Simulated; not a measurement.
# C₆H₁₄O: one molecule under many settings, part 2 of 2

Gaussian basis; the settings change from run to run. Earlier steps stand in the parts before.

## 9. PBE0/aug-cc-pVTZ

Set apart from the defaults: atoms shaken by 0.03 Å, D3(BJ) dispersion, the search for lower states set to light.

Contents of in.yaml:

```yaml
crystal:
  periodic: [false, false, false]
  atoms:
    - {symbol: C, position_ang: [0.523621, -2.320100, -0.520884]}
    - {symbol: C, position_ang: [0.737112, -0.922039, -0.203219]}
    - {symbol: C, position_ang: [1.566147, -0.261456, -1.297106]}
    - {symbol: C, position_ang: [-0.559761, -0.188564, 0.121070]}
    - {symbol: C, position_ang: [-0.474720, 1.245596, 0.530450]}
    - {symbol: C, position_ang: [-1.793001, 1.882393, 0.897355]}
    - {symbol: O, position_ang: [0.434531, 1.257097, 1.748288]}
    - {symbol: H, position_ang: [0.009359, -2.891248, 0.350613]}
    - {symbol: H, position_ang: [1.438310, -2.904414, -0.712245]}
    - {symbol: H, position_ang: [-0.074906, -2.495616, -1.413961]}
    - {symbol: H, position_ang: [1.385225, -0.907865, 0.680328]}
    - {symbol: H, position_ang: [1.786451, 0.764539, -1.090331]}
    - {symbol: H, position_ang: [0.916866, -0.209784, -2.236446]}
    - {symbol: H, position_ang: [2.450825, -0.823550, -1.626391]}
    - {symbol: H, position_ang: [-1.176751, -0.259244, -0.753045]}
    - {symbol: H, position_ang: [-1.067770, -0.807305, 0.936432]}
    - {symbol: H, position_ang: [-0.005854, 1.789384, -0.313564]}
    - {symbol: H, position_ang: [-2.266936, 1.257932, 1.689762]}
    - {symbol: H, position_ang: [-2.487024, 1.797950, 0.012636]}
    - {symbol: H, position_ang: [-1.639926, 2.855316, 1.196517]}
    - {symbol: H, position_ang: [0.504674, 2.168698, 1.939081]}
basis:
  gaussian: {orbitals: aug-cc-pVTZ}
hamiltonian: {xc: {name: PBE0}, dispersion: d3bj}
scf: {lower_state_search: light}
output: {forces: true}
```

Launch:

```
dft run in.yaml --threads 2 --pin off --events-out ev --progress --plain --max-ram 32768MiB --backend cuda --devices 0, --max-vram 18GiB
```

The program printed (excerpt; [...] marks lines left out):

```text
Functional definition: PBE0
  name "PBE0"
  cite "Adamo & Barone, J. Chem. Phys. 110, 6158 (1999) doi:10.1063/1.478522"
  cite "Perdew, Burke & Ernzerhof, Phys. Rev. Lett. 77, 3865 (1996) doi:10.1103/PhysRevLett.77.3865"
  parent pbe
[...]
2297 factors; their error is unknown
[...]
mean field -8490.31911102 eV, -312.0134723851 hartree, gradient 2.2e-5 eV, S^2 0.000000; 0 other end points of the search recorded, 0 dependent functions left out
[...]
reference -8490.31916998 eV, -312.0134745519 hartree; 29, 29 occupied and 615, 615 virtual orbitals, 2297 factors
Total energy: -8490.72166713 eV, -312.0282660490 hartree
Atom 0 at     0.523621    -2.320100    -0.520884 Å, force    -1.095269    -3.542963     0.893020 eV/Å
Atom 1 at     0.737112    -0.922039    -0.203219 Å, force     1.691612     1.710154     0.657343 eV/Å
[...]
Atom 11 at     1.786451     0.764539    -1.090331 Å, force     0.538285     0.578519     0.323417 eV/Å
Atom 12 at     0.916866    -0.209784    -2.236446 Å, force     0.659685    -0.089780     0.881575 eV/Å
Atom 13 at     2.450825    -0.823550    -1.626391 Å, force    -0.096330     0.170001     0.527002 eV/Å
Atom 14 at    -1.176751    -0.259244    -0.753045 Å, force    -0.660142    -0.007787    -0.620865 eV/Å
Atom 15 at    -1.067770    -0.807305     0.936432 Å, force     0.427635     0.896819    -0.881600 eV/Å
Atom 16 at    -0.005854     1.789384    -0.313564 Å, force     0.063639     0.102535     0.554372 eV/Å
Atom 17 at    -2.266936     1.257932     1.689762 Å, force     0.327154     0.659726    -0.278571 eV/Å
Atom 18 at    -2.487024     1.797950     0.012636 Å, force     0.626673     0.470672     0.762642 eV/Å
Atom 19 at    -1.639926     2.855316     1.196517 Å, force    -0.019253     2.296498     0.680718 eV/Å
Atom 20 at     0.504674     2.168698     1.939081 Å, force     0.330620     1.405771     0.597743 eV/Å
Dipole moment:    -0.160891     0.254921    -0.174585 e Å
```

Run time: 13 s. Hardware: 1 × H100 (card shared with other runs) with 2 threads of AMD EPYC 7R13, shared host; peak host memory 1.3 GiB.

Largest force 3.831 eV/Å, dipole 1.67 D.

## 10. BLYP/def2-SVP

Options: multiplicity 3, coordinates scaled by 0.96, density fitting with cc-pVTZ-jkfit, the search for lower states set to light.

Contents of in.yaml:

```yaml
crystal:
  periodic: [false, false, false]
  atoms:
    - {symbol: C, position_ang: [0.484022, -2.292995, -0.488353]}
    - {symbol: C, position_ang: [0.728332, -0.885081, -0.185449]}
    - {symbol: C, position_ang: [1.452334, -0.241090, -1.278781]}
    - {symbol: C, position_ang: [-0.537769, -0.212939, 0.116001]}
    - {symbol: C, position_ang: [-0.422988, 1.177394, 0.529537]}
    - {symbol: C, position_ang: [-1.721488, 1.756714, 0.841177]}
    - {symbol: O, position_ang: [0.401683, 1.205931, 1.615129]}
    - {symbol: H, position_ang: [-0.012794, -2.773484, 0.301469]}
    - {symbol: H, position_ang: [1.382350, -2.806177, -0.663611]}
    - {symbol: H, position_ang: [-0.112285, -2.393140, -1.348587]}
    - {symbol: H, position_ang: [1.325569, -0.830526, 0.678014]}
    - {symbol: H, position_ang: [1.721301, 0.744356, -1.043565]}
    - {symbol: H, position_ang: [0.869232, -0.218888, -2.153771]}
    - {symbol: H, position_ang: [2.335001, -0.763667, -1.499811]}
    - {symbol: H, position_ang: [-1.163411, -0.253962, -0.730384]}
    - {symbol: H, position_ang: [-1.031114, -0.738281, 0.883319]}
    - {symbol: H, position_ang: [0.013087, 1.733369, -0.255884]}
    - {symbol: H, position_ang: [-2.180919, 1.223663, 1.619436]}
    - {symbol: H, position_ang: [-2.352587, 1.735044, 0.003263]}
    - {symbol: H, position_ang: [-1.626170, 2.759310, 1.140360]}
    - {symbol: H, position_ang: [0.448634, 2.074428, 1.920472]}
basis:
  gaussian: {orbitals: def2-SVP, fitting: {mean_field: cc-pVTZ-jkfit}}
magnetization: {spin_polarized: true, initial_magnetization: 2}
hamiltonian: {xc: {name: BLYP}}
scf: {lower_state_search: light}
output: {forces: true}
```

Launch:

```
dft run in.yaml --threads 2 --pin off --events-out ev --progress --plain --max-ram 32768MiB --backend cpu
```

The program printed (excerpt; [...] marks lines left out):

```text
Functional definition: BLYP
  name "BLYP"
  cite "Becke, Phys. Rev. A 38, 3098 (1988) doi:10.1103/PhysRevA.38.3098"
  cite "Lee, Yang & Parr, Phys. Rev. B 37, 785 (1988) doi:10.1103/PhysRevB.37.785"
[...]
973 factors; integrals over basis functions are off by at most 1.0e-1 eV
[...]
mean field -8478.10251694 eV, -311.5645208334 hartree, gradient 1.7e-5 eV, S^2 2.001777; 6 other end points of the search recorded, 0 dependent functions left out
[...]
reference -8478.10291773 eV, -311.5645355620 hartree; 30, 28 occupied and 138, 140 virtual orbitals, 973 factors
Total energy: -8478.10291773 eV, -311.5645355620 hartree
Atom 0 at     0.484022    -2.292995    -0.488353 Å, force     0.167693    -0.471076     0.171404 eV/Å
Atom 1 at     0.728332    -0.885081    -0.185449 Å, force     0.024720    -0.233841    -0.525392 eV/Å
[...]
Atom 11 at     1.721301     0.744356    -1.043565 Å, force     0.633011     2.396044     0.450215 eV/Å
Atom 12 at     0.869232    -0.218888    -2.153771 Å, force    -1.145638     0.151616    -1.899035 eV/Å
Atom 13 at     2.335001    -0.763667    -1.499811 Å, force     1.952337    -1.121419    -0.530604 eV/Å
Atom 14 at    -1.163411    -0.253962    -0.730384 Å, force    -1.478984    -0.093778    -2.017029 eV/Å
Atom 15 at    -1.031114    -0.738281     0.883319 Å, force    -1.043655    -1.051946     1.494894 eV/Å
Atom 16 at     0.013087     1.733369    -0.255884 Å, force     1.370678     2.232610    -1.902523 eV/Å
Atom 17 at    -2.180919     1.223663     1.619436 Å, force    -0.833959    -1.087010     1.629624 eV/Å
Atom 18 at    -2.352587     1.735044     0.003263 Å, force    -1.353803    -0.207327    -2.347663 eV/Å
Atom 19 at    -1.626170     2.759310     1.140360 Å, force     0.222184     2.177948     0.718743 eV/Å
Atom 20 at     0.448634     2.074428     1.920472 Å, force     0.740280     7.111526     2.554175 eV/Å
Dipole moment:    -0.191538    -0.435565    -0.171581 e Å
```

Wall time 19 s (2 threads of AMD EPYC 7R13, shared host).

Largest force 7.592 eV/Å, dipole 2.43 D, ⟨S²⟩ 2.002.

## 11. The runs in one table

```
              level  charge  multiplicity  geometry  functions  energy (eV)   time
     wB97X-V/STO-3G       0             1   relaxed         49    -8391.436  7.5 s
      HF/cc-pVTZ-DK       1             2   relaxed        406    -8439.136   19 s
      r2SCANh/6-31G       0             1   relaxed         91    -8489.943  8.1 s
 PBE0-DH/def2-mTZVP       1             2    shaken        180    -8472.511   42 s
     BHLYP/def2-SVP       0             1   relaxed        168    -8487.039  4.6 s
PBE0-DH/aug-cc-pVDZ       1             2   relaxed        287    -8478.600   17 s
  B3LYP/aug-cc-pVTZ       0             1   relaxed        644    -8502.230    7 s
   PBE0/aug-cc-pVTZ       0             1    shaken        644    -8490.722   13 s
      BLYP/def2-SVP       0             3    scaled        168    -8478.103   19 s
```

## 12. Results

This closing draws on all 2 parts.

| quantity | value |
| --- | --- |
| runs | 9 |
| quickest | BHLYP/def2-SVP, 4.6 s |
| slowest | PBE0-DH/def2-mTZVP, 42 s |
| spread of total energies, same state and geometry | 110.8 eV |
| dipole, same state and geometry | 1.26 to 1.46 D |

In words: Run time spans a factor of 9, from BHLYP/def2-SVP to PBE0-DH/def2-mTZVP. The jobs differ in tasks and options as well as level. The totals spread over 111 eV; they can't be compared across methods or bases. At the PBE0-D4/def2-TZVP geometry and in the same state, the sound runs without point charges leave forces up to 4.42 eV/Å (wB97X-V/STO-3G).
